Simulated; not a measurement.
Problem. BaS (rock salt, Fm-3m) is relaxed with plane-wave PAW PBEsol. What lattice parameters of the conventional cell result?

Solution. a = 6.332 Å.

Problem. Is it a metal or does it have a gap at this level?

Solution. A gap of 2.04 eV, indirect.

Measured, for comparison: gap (eV) 3.88 [optical gap; below room temperature; 113 K; as given in M J Lucero, T M Henderson, G E Scuseria, Journal of Physics Condensed Matter (2012), arXiv:1111.4515] against 2.04; a (Å) 6.389 [room temperature; as given in M J Lucero, T M Henderson, G E Scuseria, Journal of Physics Condensed Matter (2012), arXiv:1111.4515] against 6.332. The calculation is for a static lattice.

Symmetry was held in the PBEsol relaxation. Spin–orbit coupling is left out wherever it is not named.

Potentials: the later of the program's two PAW sets.
